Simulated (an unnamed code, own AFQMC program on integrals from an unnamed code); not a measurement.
**BH (triplet): quantum Monte Carlo beside coupled cluster, aug-cc-pVDZ**

How near does AFQMC come to the top of the ladder for BH (triplet)?

Program: unnamed code, Gaussian basis, and an in-house AFQMC program on its integrals; all values are calculated. Level of theory: aug-cc-pVDZ, frozen cores. These are calculated values, not measurements.

The runs, in order: Full CI; PBE (unrestricted); r2SCAN (unrestricted); PBE0 (unrestricted); B3LYP (unrestricted); wB97M-V (unrestricted); B2PLYP (unrestricted); CCSD(T) on UHF; Full CI; Full CI (quintet); CCSDT(Q) on UHF; CCSD(T) on UHF; CCSD(T) on UHF; PBE (unrestricted); r2SCAN (unrestricted); PBE0 (unrestricted); B3LYP (unrestricted); wB97M-V (unrestricted); B2PLYP (unrestricted); Phaseless AFQMC, CISD trial on UHF; Phaseless AFQMC, single-determinant trial on UHF; Free-projection AFQMC, CISD trial on UHF; Free-projection AFQMC, first-order trial on UHF.

3 further runs of the same task are left out: 3 that didn't finish.

## (1) The geometry

The geometry is a PBE0/def2-TZVPD stationary point (not a proven minimum) of the parent state, kept for this charge and spin.

2 atoms, charge 0, spin multiplicity 3.

Atoms are counted from 1 here; the program's logs count them from 0.

Bond lengths: B1–H2 1.263 Å.

## (2) Full CI

The input, in.yaml:

```yaml
crystal:
  periodic: [false, false, false]
  atoms:
    - {symbol: B, position_ang: [0.000000, 0.000000, 0.000000]}
    - {symbol: H, position_ang: [0.000000, 0.000000, 1.262771]}
basis:
  gaussian: {orbitals: aug-cc-pVDZ}
magnetization: {spin_polarized: false, initial_magnetization: 2}
correlation: {method: fci, electrons: outside_noble_gas}
```

Started as:

```
$ dft run in.yaml --threads 1 --pin off --events-out ev --progress --plain --max-ram 15360MiB --backend cuda --devices 0, --max-vram 18GiB
```

Standard output:

```text
Functional definition: HF
  name "HF"
  cite "Fock, Z. Phys. 61, 126 (1930) doi:10.1007/BF01340294"
  parent pbe
  exchange = exact_x
  correlation = 0
503 factors; integrals over basis functions are off by at most 2.1e-7 eV
mean field evaluation 1: about -681.8431 eV, gradient 7.1e0 eV
mean field evaluation 2: about -681.8432 eV, gradient 7.1e0 eV
mean field evaluation 4: about -683.1727 eV, gradient 1.6e0 eV
mean field evaluation 8: about -683.2451 eV, gradient 1.9e-3 eV
mean field evaluation 16: about -683.2451 eV, gradient 1.6e-2 eV
mean field evaluation 32: about -683.2451 eV, gradient 2.6e-6 eV
mean field -683.24513008 eV, -25.1087954101 hartree, gradient 2.6e-6 eV, S^2 2.000000; 3 other end points of the search recorded, 0 dependent functions left out
1 core orbitals not correlated: weight in the atoms' cores, before any rotation towards them, 1.000 or more for the frozen orbitals, at most 0.000 for the correlated occupied ones
reference -683.24513008 eV, -25.1087954101 hartree; 3, 1 occupied and 28, 30 virtual orbitals, 503 factors
state -684.88796056 eV, -25.1691683168 hartree
Total energy: -684.88796056 eV, -25.1691683168 hartree
```

Run time: 15 s. Hardware: 1 × NVIDIA H100 80GB HBM3 with 1 thread of AMD EPYC 7R13 (Zen 3), shared host.

From the report: 54,026 determinants, symmetry B1.

## (3) PBE (unrestricted)

The input, in.yaml:

```yaml
crystal:
  periodic: [false, false, false]
  atoms:
    - {symbol: B, position_ang: [0.000000, 0.000000, 0.000000]}
    - {symbol: H, position_ang: [0.000000, 0.000000, 1.262771]}
basis:
  gaussian: {orbitals: aug-cc-pVDZ}
magnetization: {spin_polarized: true, initial_magnetization: 2}
hamiltonian: {xc: {name: PBE}}
output: {orbitals: {seedname: orbitals}}
```

Started as:

```
$ dft run in.yaml --threads 1 --pin off --events-out ev --progress --plain --max-ram 5120MiB --backend cpu
```

Standard output:

```text
Functional definition: PBE
  name "PBE"
  cite "Perdew, Burke & Ernzerhof, Phys. Rev. Lett. 77, 3865 (1996) doi:10.1103/PhysRevLett.77.3865"
  parent pbe
  parameter kappa = 0.804
  parameter beta = 0.06672455060314922
  exchange = pbe_x(kappa = kappa, mu = beta*pi^2/3)
  correlation = pbe_c(beta = beta)
259 factors; their error is unknown
mean field evaluation 1: about -685.1623 eV, gradient 7.4e0 eV
mean field evaluation 2: about -685.5385 eV, gradient 4.0e0 eV
mean field evaluation 4: about -685.7049 eV, gradient 1.5e-1 eV
mean field evaluation 8: about -685.6917 eV, gradient 1.1e-3 eV
mean field evaluation 16: about -685.6916 eV, gradient 1.1e-1 eV
mean field -685.69169869 eV, -25.1987051482 hartree, gradient 2.7e-5 eV, S^2 2.001114; 1 other end points of the search recorded, 0 dependent functions left out
reference -685.69176762 eV, -25.1987076814 hartree; 4, 2 occupied and 28, 30 virtual orbitals, 259 factors
Total energy: -685.69176762 eV, -25.1987076814 hartree
```

It took 0.3 s on 1 thread of AMD EPYC 7R13 (Zen 3), shared host.

From the report: ⟨S²⟩ of the determinant 2.001 (pure triplet: 2.00).

## (4) r2SCAN (unrestricted)

Edit in.yaml of step 3 so:

```diff
@@ -8,3 +8,2 @@
 magnetization: {spin_polarized: true, initial_magnetization: 2}
-hamiltonian: {xc: {name: PBE}}
-output: {orbitals: {seedname: orbitals}}
+hamiltonian: {xc: {name: r2SCAN}}
```

Same command.

Standard output:

```text
Functional definition: r2SCAN
  name "r2SCAN"
  cite "Furness, Kaplan, Ning, Perdew & Sun, J. Phys. Chem. Lett. 11, 8208 (2020) doi:10.1021/acs.jpclett.0c02405"
  cite "Furness, Kaplan, Ning, Perdew & Sun, J. Phys. Chem. Lett. 11, 9248 (2020) doi:10.1021/acs.jpclett.0c03077"
  parent r2scan
  parameter k0 = 0.174
  parameter k1 = 0.065
  parameter a1 = 4.9479
  exchange = r2scan_x(k0 = k0, k1 = k1, a1 = a1)
  correlation = r2scan_c
259 factors; their error is unknown
mean field evaluation 1: about -686.2587 eV, gradient 6.3e0 eV
mean field evaluation 2: about -686.5996 eV, gradient 2.3e0 eV
mean field evaluation 4: about -686.6527 eV, gradient 4.6e-2 eV
mean field evaluation 8: about -686.6384 eV, gradient 8.6e-4 eV
mean field evaluation 16: about -686.6382 eV, gradient 1.5e-1 eV
mean field -686.63840652 eV, -25.2334960195 hartree, gradient 1.5e-5 eV, S^2 2.002365; 1 other end points of the search recorded, 0 dependent functions left out
reference -686.63843414 eV, -25.2334970345 hartree; 4, 2 occupied and 28, 30 virtual orbitals, 259 factors
Total energy: -686.63843414 eV, -25.2334970345 hartree
```

Wall time 0.6 s (1 thread of AMD EPYC 7R13 (Zen 3), shared host).

From the report: ⟨S²⟩ of the determinant 2.002 (pure triplet: 2.00).

## (5) PBE0 (unrestricted)

Edit in.yaml of step 4 so:

```diff
@@ -8,2 +8,3 @@
 magnetization: {spin_polarized: true, initial_magnetization: 2}
-hamiltonian: {xc: {name: r2SCAN}}
+hamiltonian: {xc: {name: PBE0}}
+output: {orbitals: {seedname: orbitals}}
```

Same command.

Standard output:

```text
Functional definition: PBE0
  name "PBE0"
  cite "Adamo & Barone, J. Chem. Phys. 110, 6158 (1999) doi:10.1063/1.478522"
  cite "Perdew, Burke & Ernzerhof, Phys. Rev. Lett. 77, 3865 (1996) doi:10.1103/PhysRevLett.77.3865"
  parent pbe
  parameter a = 0.25
  parameter kappa = 0.804
  parameter beta = 0.06672455060314922
  exchange = (1 - a)*pbe_x(kappa = kappa, mu = beta*pi^2/3) + a*exact_x
  correlation = pbe_c(beta = beta)
259 factors; their error is unknown
mean field evaluation 1: about -685.6394 eV, gradient 5.5e0 eV
mean field evaluation 2: about -685.9417 eV, gradient 1.4e0 eV
mean field evaluation 4: about -685.9725 eV, gradient 9.3e-2 eV
mean field evaluation 8: about -685.9661 eV, gradient 2.0e-3 eV
mean field -685.96613814 eV, -25.2087906121 hartree, gradient 1.2e-5 eV, S^2 2.001425; 0 other end points of the search recorded, 0 dependent functions left out
reference -685.96618790 eV, -25.2087924409 hartree; 4, 2 occupied and 28, 30 virtual orbitals, 259 factors
Total energy: -685.96618790 eV, -25.2087924409 hartree
```

Wall time 0.24 s (1 thread of AMD EPYC 7R13 (Zen 3), shared host).

From the report: ⟨S²⟩ of the determinant 2.001 (pure triplet: 2.00).

## (6) B3LYP (unrestricted)

Edit in.yaml of step 5 so:

```diff
@@ -8,3 +8,2 @@
 magnetization: {spin_polarized: true, initial_magnetization: 2}
-hamiltonian: {xc: {name: PBE0}}
-output: {orbitals: {seedname: orbitals}}
+hamiltonian: {xc: {name: B3LYP}}
```

Same command.

Standard output:

```text
Functional definition: B3LYP
  name "B3LYP"
  cite "Stephens, Devlin, Chabalowski & Frisch, J. Phys. Chem. 98, 11623 (1994) doi:10.1021/j100096a001"
  cite "Becke, Phys. Rev. A 38, 3098 (1988) doi:10.1103/PhysRevA.38.3098"
  cite "Lee, Yang & Parr, Phys. Rev. B 37, 785 (1988) doi:10.1103/PhysRevB.37.785"
  cite "Vosko, Wilk & Nusair, Can. J. Phys. 58, 1200 (1980) doi:10.1139/p80-159"
  parameter a0 = 0.2
  parameter ax = 0.72
  parameter ac = 0.81
  exchange = (1 - a0 - ax)*slater_x + ax*b88_x + a0*exact_x
  correlation = (1 - ac)*vwn_rpa_c + ac*lyp_c
259 factors; their error is unknown
mean field evaluation 1: about -686.7633 eV, gradient 6.0e0 eV
mean field evaluation 2: about -687.0829 eV, gradient 2.0e0 eV
mean field evaluation 4: about -687.1288 eV, gradient 9.6e-2 eV
mean field evaluation 8: about -687.1212 eV, gradient 9.7e-4 eV
mean field -687.12118701 eV, -25.2512378751 hartree, gradient 4.2e-6 eV, S^2 2.001556; 0 other end points of the search recorded, 0 dependent functions left out
reference -687.12141043 eV, -25.2512460856 hartree; 4, 2 occupied and 28, 30 virtual orbitals, 259 factors
Total energy: -687.12141043 eV, -25.2512460856 hartree
```

Run time: 0.27 s. Hardware: 1 thread of AMD EPYC 7R13 (Zen 3), shared host.

From the report: ⟨S²⟩ of the determinant 2.002 (pure triplet: 2.00).

## (7) wB97M-V (unrestricted)

Edit in.yaml of step 6 so:

```diff
@@ -8,2 +8,3 @@
 magnetization: {spin_polarized: true, initial_magnetization: 2}
-hamiltonian: {xc: {name: B3LYP}}
+hamiltonian: {xc: {name: wB97M-V}}
+output: {orbitals: {seedname: orbitals}}
```

The command is unchanged.

Standard output, shortened:

```text
Functional definition: wB97M-V
  name "wB97M-V"
  cite "Mardirossian & Head-Gordon, J. Chem. Phys. 144, 214110 (2016) doi:10.1063/1.4952647"
  cite "Becke, J. Chem. Phys. 107, 8554 (1997) doi:10.1063/1.475007"
  cite "Vydrov & Van Voorhis, J. Chem. Phys. 133, 244103 (2010) doi:10.1063/1.3521275"
  # Of w^i u^j: cxij and so on, Table III.
[...]
  gx(w, u) = 1 - cx + cx01*u + cx10*w
  gss(w, u) = css00 + css04*u^4 + css10*w + css20*w^2 + css43*w^4*u^3
  gos(w, u) = cos00 + cos10*w + (cos20 + cos21*u)*w^2 + (cos60 + cos61*u)*w^6
[...]
      + integral(e_c_pw_mod_opposite_spin*gos(b97_w_opposite, b97_u_opposite)) + vv10(b, c)
259 factors; their error is unknown
158 factors; integrals over basis functions are off by at most 7.2e-6 eV
[...]
mean field -686.35633031 eV, -25.2231299098 hartree, gradient 5.1e-5 eV, S^2 2.000680; 0 other end points of the search recorded, 0 dependent functions left out
reference -686.35639111 eV, -25.2231321441 hartree; 4, 2 occupied and 28, 30 virtual orbitals, 259 factors
Total energy: -686.35639111 eV, -25.2231321441 hartree
```

It took 0.75 s on 1 thread of AMD EPYC 7R13 (Zen 3), shared host.

From the report: ⟨S²⟩ of the determinant 2.001 (pure triplet: 2.00).

## (8) B2PLYP (unrestricted)

Edit in.yaml of step 7 so:

```diff
@@ -8,3 +8,3 @@
 magnetization: {spin_polarized: true, initial_magnetization: 2}
-hamiltonian: {xc: {name: wB97M-V}}
-output: {orbitals: {seedname: orbitals}}
+hamiltonian: {xc: {name: B2PLYP}}
+correlation: {electrons: outside_noble_gas}
```

The command is unchanged.

Standard output, shortened:

```text
Functional definition: B2PLYP
  name "B2PLYP"
  cite "Grimme, J. Chem. Phys. 124, 034108 (2006) doi:10.1063/1.2148954"
  cite "Becke, Phys. Rev. A 38, 3098 (1988) doi:10.1103/PhysRevA.38.3098"
  cite "Lee, Yang & Parr, Phys. Rev. B 37, 785 (1988) doi:10.1103/PhysRevB.37.785"
[...]
315 factors; integrals over basis functions are off by at most 4.2e-4 eV
[...]
mean field -685.73695568 eV, -25.2003683121 hartree, gradient 1.1e-6 eV, S^2 2.002203; 0 other end points of the search recorded, 0 dependent functions left out
1 core orbitals not correlated: weight in the atoms' cores, before any rotation towards them, 1.000 or more for the frozen orbitals, at most 0.000 for the correlated occupied ones
reference -685.73708980 eV, -25.2003732409 hartree; 3, 1 occupied and 28, 30 virtual orbitals, 315 factors
second order -1.47198287 eV of doubles, -0.00000000 eV of singles
Total energy: -686.13452518 eV, -25.2149787215 hartree
```

Wall time 0.33 s (1 thread of AMD EPYC 7R13 (Zen 3), shared host).

From the report: ⟨S²⟩ of the determinant 2.002 (pure triplet: 2.00).

## (9) CCSD(T) on UHF

Edit in.yaml of step 8 so:

```diff
@@ -8,3 +8,2 @@
 magnetization: {spin_polarized: true, initial_magnetization: 2}
-hamiltonian: {xc: {name: B2PLYP}}
-correlation: {electrons: outside_noble_gas}
+correlation: {method: ccsd_t, electrons: outside_noble_gas, hamiltonian_folder: ham}
```

Started as:

```
$ dft run in.yaml --threads 1 --pin off --events-out ev --progress --plain --max-ram 15360MiB --backend cuda --devices 0, --max-vram 18GiB
```

Standard output, shortened:

```text
Functional definition: HF
  name "HF"
  cite "Fock, Z. Phys. 61, 126 (1930) doi:10.1007/BF01340294"
  parent pbe
[...]
315 factors; integrals over basis functions are off by at most 4.2e-4 eV
[...]
mean field -683.27790871 eV, -25.1100000026 hartree, gradient 1.9e-6 eV, S^2 2.002740; 3 other end points of the search recorded, 0 dependent functions left out
1 core orbitals not correlated: weight in the atoms' cores, before any rotation towards them, 1.000 or more for the frozen orbitals, at most 0.000 for the correlated occupied ones
reference -683.27790871 eV, -25.1100000026 hartree; 3, 1 occupied and 28, 30 virtual orbitals, 315 factors
second order -1.14816664 eV of doubles, -0.00000000 eV of singles
cycle   1  -1.42579852 eV  change   -2.8e-1 eV  update   4.3e-2
[...]
cycle  10  -1.56920574 eV  change    4.7e-6 eV  update   2.5e-6
perturbative correction -0.02872889 eV, -0.0010557673 hartree
Total energy: -684.87584335 eV, -25.1687230174 hartree
```

It took 5.5 s on 1 × NVIDIA H100 80GB HBM3 with 1 thread of AMD EPYC 7R13 (Zen 3), shared host.

From the report: ⟨S²⟩ of the determinant 2.003 (pure triplet: 2.00); correlation -1.5979 eV; T1 0.020; largest double amplitude 0.04.

This run also writes the integrals to the folder ham.

## (10) Full CI

The input, in.yaml:

```yaml
hamiltonian:
  integrals:
    folder: ../ham
correlation: {method: fci}
```

Launched as before.

Standard output:

```text
Functional definition: HF
  name "HF"
  cite "Fock, Z. Phys. 61, 126 (1930) doi:10.1007/BF01340294"
  parent pbe
  exchange = exact_x
  correlation = 0
reference -683.27790871 eV, -25.1100000026 hartree; 3, 1 occupied and 28, 30 virtual orbitals, 315 factors
state -684.88827940 eV, -25.1691800339 hartree
Total energy: -684.88827940 eV, -25.1691800339 hartree
```

Wall time 10 s (1 × NVIDIA H100 80GB HBM3 with 1 thread of AMD EPYC 7R13 (Zen 3), shared host).

From the report: 34,867 determinants.

## (11) Full CI (quintet)

The input, in.yaml:

```yaml
crystal:
  periodic: [false, false, false]
  atoms:
    - {symbol: B, position_ang: [0.000000, 0.000000, 0.000000]}
    - {symbol: H, position_ang: [0.000000, 0.000000, 1.262771]}
basis:
  gaussian: {orbitals: aug-cc-pVDZ}
magnetization: {spin_polarized: false, initial_magnetization: 4}
correlation: {method: fci, electrons: outside_noble_gas}
```

Same command.

Standard output:

```text
Functional definition: HF
  name "HF"
  cite "Fock, Z. Phys. 61, 126 (1930) doi:10.1007/BF01340294"
  parent pbe
  exchange = exact_x
  correlation = 0
503 factors; integrals over basis functions are off by at most 2.1e-7 eV
mean field evaluation 1: about -676.0640 eV, gradient 1.1e1 eV
mean field evaluation 2: about -676.0652 eV, gradient 1.1e1 eV
mean field evaluation 4: about -678.0745 eV, gradient 1.2e0 eV
mean field evaluation 8: about -678.1139 eV, gradient 1.8e-4 eV
mean field -678.11393196 eV, -24.9202273576 hartree, gradient 8.7e-7 eV, S^2 6.000000; 0 other end points of the search recorded, 0 dependent functions left out
mean field evaluation 16: about -678.1127 eV, gradient 3.1e-1 eV
1 core orbitals not correlated: weight in the atoms' cores, before any rotation towards them, 1.000 or more for the frozen orbitals, at most 0.000 for the correlated occupied ones
reference -678.11393196 eV, -24.9202273576 hartree; 4, 0 occupied and 27, 31 virtual orbitals, 503 factors
state -678.77856056 eV, -24.9446520080 hartree
Total energy: -678.77856056 eV, -24.9446520080 hartree
```

Run time: 10 s. Hardware: 1 × NVIDIA H100 80GB HBM3 with 1 thread of AMD EPYC 7R13 (Zen 3), shared host.

From the report: 7,854 determinants, symmetry A2.

## (12) CCSDT(Q) on UHF

The input, in.yaml:

```yaml
crystal:
  periodic: [false, false, false]
  atoms:
    - {symbol: B, position_ang: [0.000000, 0.000000, 0.000000]}
    - {symbol: H, position_ang: [0.000000, 0.000000, 1.262771]}
basis:
  gaussian: {orbitals: aug-cc-pVDZ}
magnetization: {spin_polarized: true, initial_magnetization: 2}
correlation: {method: ccsdt_q, electrons: outside_noble_gas}
```

Same command.

Standard output, shortened:

```text
Functional definition: HF
  name "HF"
  cite "Fock, Z. Phys. 61, 126 (1930) doi:10.1007/BF01340294"
  parent pbe
[...]
503 factors; integrals over basis functions are off by at most 2.1e-7 eV
[...]
mean field -683.27790924 eV, -25.1100000223 hartree, gradient 1.9e-6 eV, S^2 2.002740; 3 other end points of the search recorded, 0 dependent functions left out
1 core orbitals not correlated: weight in the atoms' cores, before any rotation towards them, 1.000 or more for the frozen orbitals, at most 0.000 for the correlated occupied ones
reference -683.27790924 eV, -25.1100000223 hartree; 3, 1 occupied and 28, 30 virtual orbitals, 503 factors
second order -1.14816838 eV of doubles, -0.00000000 eV of singles
cycle   1  -1.42579629 eV  change   -2.8e-1 eV  update   4.5e-2
[...]
cycle  14  -1.60991043 eV  change    4.4e-7 eV  update   2.0e-7
perturbative correction -0.00034620 eV, -0.0000127227 hartree
Total energy: -684.88816588 eV, -25.1691758621 hartree
```

Wall time 4.7 s (1 × NVIDIA H100 80GB HBM3 with 1 thread of AMD EPYC 7R13 (Zen 3), shared host).

From the report: ⟨S²⟩ of the determinant 2.003 (pure triplet: 2.00); correlation -1.6103 eV; T1 0.022; largest double amplitude 0.04.

## (13) CCSD(T) on UHF

The input, in.yaml:

```yaml
crystal:
  periodic: [false, false, false]
  atoms:
    - {symbol: B, position_ang: [0.000000, 0.000000, 0.000000]}
    - {symbol: H, position_ang: [0.000000, 0.000000, 1.262771]}
basis:
  gaussian: {orbitals: "def2-TZVPPD.json"}
magnetization: {spin_polarized: true, initial_magnetization: 2}
correlation: {method: ccsd_t, electrons: outside_noble_gas}
```

Same command.

Standard output, shortened:

```text
Functional definition: HF
  name "HF"
  cite "Fock, Z. Phys. 61, 126 (1930) doi:10.1007/BF01340294"
  parent pbe
[...]
315 factors; integrals over basis functions are off by at most 1.0e-3 eV
[...]
mean field -683.39539864 eV, -25.1143176781 hartree, gradient 1.4e-6 eV, S^2 2.002915; 2 other end points of the search recorded, 0 dependent functions left out
1 core orbitals not correlated: weight in the atoms' cores, before any rotation towards them, 1.000 or more for the frozen orbitals, at most 0.000 for the correlated occupied ones
reference -683.39539864 eV, -25.1143176781 hartree; 3, 1 occupied and 50, 52 virtual orbitals, 315 factors
second order -1.37631628 eV of doubles, -0.00000000 eV of singles
cycle   1  -1.63698202 eV  change   -2.6e-1 eV  update   4.2e-2
[...]
cycle  10  -1.77365050 eV  change   -2.1e-6 eV  update   3.1e-6
perturbative correction -0.04047713 eV, -0.0014875070 hartree
Total energy: -685.20952627 eV, -25.1809856389 hartree
```

Wall time 4 s (1 × NVIDIA H100 80GB HBM3 with 1 thread of AMD EPYC 7R13 (Zen 3), shared host).

From the report: ⟨S²⟩ of the determinant 2.003 (pure triplet: 2.00); correlation -1.8141 eV; T1 0.021; largest double amplitude 0.05.

## (14) CCSD(T) on UHF

Edit in.yaml of step 13 so:

```diff
@@ -6,3 +6,3 @@
 basis:
-  gaussian: {orbitals: "def2-TZVPPD.json"}
+  gaussian: {orbitals: "def2-QZVPPD.json"}
 magnetization: {spin_polarized: true, initial_magnetization: 2}
```

Same command.

Standard output, shortened:

```text
Functional definition: HF
  name "HF"
  cite "Fock, Z. Phys. 61, 126 (1930) doi:10.1007/BF01340294"
  parent pbe
[...]
560 factors; integrals over basis functions are off by at most 1.3e-3 eV
[...]
mean field -683.42265347 eV, -25.1153192746 hartree, gradient 2.9e-6 eV, S^2 2.002957; 2 other end points of the search recorded, 0 dependent functions left out
1 core orbitals not correlated: weight in the atoms' cores, before any rotation towards them, 1.000 or more for the frozen orbitals, at most 0.000 for the correlated occupied ones
reference -683.42265347 eV, -25.1153192746 hartree; 3, 1 occupied and 92, 94 virtual orbitals, 560 factors
second order -1.46775675 eV of doubles, -0.00000000 eV of singles
cycle   1  -1.70576382 eV  change   -2.4e-1 eV  update   4.1e-2
[...]
cycle  10  -1.84197832 eV  change   -4.2e-6 eV  update   3.6e-6
perturbative correction -0.04498813 eV, -0.0016532833 hartree
Total energy: -685.30961992 eV, -25.1846640127 hartree
```

Wall time 3.9 s (1 × NVIDIA H100 80GB HBM3 with 1 thread of AMD EPYC 7R13 (Zen 3), shared host).

From the report: ⟨S²⟩ of the determinant 2.003 (pure triplet: 2.00); correlation -1.8870 eV; T1 0.021; largest double amplitude 0.04.

## (15) PBE (unrestricted)

The input, in.yaml:

```yaml
crystal:
  periodic: [false, false, false]
  atoms:
    - {symbol: B, position_ang: [0.000000, 0.000000, 0.000000]}
    - {symbol: H, position_ang: [0.000000, 0.000000, 1.262771]}
basis:
  gaussian: {orbitals: def2-TZVPD}
magnetization: {spin_polarized: true, initial_magnetization: 2}
hamiltonian: {xc: {name: PBE}}
output: {orbitals: {seedname: orbitals}}
```

Started as:

```
$ dft run in.yaml --threads 1 --pin off --events-out ev --progress --plain --max-ram 5120MiB --backend cpu
```

Standard output:

```text
Functional definition: PBE
  name "PBE"
  cite "Perdew, Burke & Ernzerhof, Phys. Rev. Lett. 77, 3865 (1996) doi:10.1103/PhysRevLett.77.3865"
  parent pbe
  parameter kappa = 0.804
  parameter beta = 0.06672455060314922
  exchange = pbe_x(kappa = kappa, mu = beta*pi^2/3)
  correlation = pbe_c(beta = beta)
216 factors; their error is unknown
mean field evaluation 1: about -685.3307 eV, gradient 7.6e0 eV
mean field evaluation 2: about -685.6627 eV, gradient 4.1e0 eV
mean field evaluation 4: about -685.8176 eV, gradient 1.2e-1 eV
mean field evaluation 8: about -685.8127 eV, gradient 9.1e-3 eV
mean field evaluation 16: about -685.7558 eV, gradient 2.8e0 eV
mean field -685.81270106 eV, -25.2031519033 hartree, gradient 4.3e-6 eV, S^2 2.001240; 3 other end points of the search recorded, 0 dependent functions left out
reference -685.81273582 eV, -25.2031531809 hartree; 4, 2 occupied and 42, 44 virtual orbitals, 216 factors
Total energy: -685.81273582 eV, -25.2031531809 hartree
```

Wall time 0.4 s (1 thread of AMD EPYC 7R13 (Zen 3), shared host).

From the report: ⟨S²⟩ of the determinant 2.001 (pure triplet: 2.00).

(Continued in part 2 of 2.)
